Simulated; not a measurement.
For bcc Nb, PBEsol (plane waves, PAW) gives:

| Item | Result |
|---|---|
| lattice parameter a | 3.271 Å |
| bulk modulus B0 | 181 GPa |

### Question
What does HSE06 (plane waves, PAW) give for the same quantities?

### Answer

- lattice constant a: 3.296 Å (rises by 0.8 %)
- bulk modulus: 180 GPa (is nearly the same)

For comparison: lattice constant a 3.294 Å (measured, static lattice: zero-point anharmonic expansion removed; as tabulated in Mejia-Rodriguez and Trickey (2018), arXiv:1807.09216); bulk modulus 173 GPa (measured, 0 K value with the zero-point phonon effect removed; as tabulated in Mejia-Rodriguez and Trickey (2018), arXiv:1807.09216).

Changes are worked out from the printed values.

Unless a cell is named, each level is at its own relaxed cell (PBEsol 17.51, HSE06 17.90 Å³/atom).

The program's density-functional and Hartree–Fock values are scalar-relativistic unless marked +SOC, with PAW data made under PBE.
